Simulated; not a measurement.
CH2N2O2, closed shell: a pair in one relaxed arrangement.

in.yaml

```yaml
crystal:
  periodic: [false, false, false]
  atoms:
    - {symbol: N, position_ang: [-0.528071, -0.321616, -2.174354]}
    - {symbol: N, position_ang: [-0.108523, -0.466551, -3.168311]}
    - {symbol: O, position_ang: [-0.834705, 0.137425, 0.952981]}
    - {symbol: C, position_ang: [0.437528, 0.199017, 1.343503]}
    - {symbol: O, position_ang: [1.386983, 0.096618, 0.623936]}
    - {symbol: H, position_ang: [-0.841565, -0.003532, -0.007891]}
    - {symbol: H, position_ang: [0.488353, 0.358539, 2.430134]}
basis:
  gaussian: {orbitals: 6-31G}
hamiltonian: {xc: {name: B3LYP}, dispersion: d4}
```

Run by:

```bash
dft run in.yaml --threads 4 --pin off --events-out ev --progress --plain --max-ram 9574MiB
```

The run's output:

```
Functional definition: B3LYP
  name "B3LYP"
  cite "Stephens, Devlin, Chabalowski & Frisch, J. Phys. Chem. 98, 11623 (1994) doi:10.1021/j100096a001"
  cite "Becke, Phys. Rev. A 38, 3098 (1988) doi:10.1103/PhysRevA.38.3098"
  cite "Lee, Yang & Parr, Phys. Rev. B 37, 785 (1988) doi:10.1103/PhysRevB.37.785"
  cite "Vosko, Wilk & Nusair, Can. J. Phys. 58, 1200 (1980) doi:10.1139/p80-159"
  parameter a0 = 0.2
  parameter ax = 0.72
  parameter ac = 0.81
  exchange = (1 - a0 - ax)*slater_x + ax*b88_x + a0*exact_x
  correlation = (1 - ac)*vwn_rpa_c + ac*lyp_c
609 factors; integrals over basis functions are off by at most 2.7e-4 eV
mean field evaluation 1: about -8134.9927 eV, gradient 5.4e1 eV
mean field evaluation 2: about -8125.7444 eV, gradient 9.0e1 eV
mean field evaluation 4: about -8140.2363 eV, gradient 5.9e0 eV
mean field evaluation 8: about -8140.4733 eV, gradient 3.1e-1 eV
mean field evaluation 16: about -8140.4735 eV, gradient 1.9e-5 eV
mean field -8140.47347549 eV, -299.1568824130 hartree, gradient 1.9e-5 eV, S^2 0.000000; 0 other end points of the search recorded, 0 dependent functions left out
reference -8140.47363526 eV, -299.1568882844 hartree; 19, 19 occupied and 30, 30 virtual orbitals, 609 factors
Total energy: -8140.59846244 eV, -299.1614755990 hartree
```

The run took about 0.35 s on 4 CPU threads of an Intel Xeon Platinum 8488C (shared host).
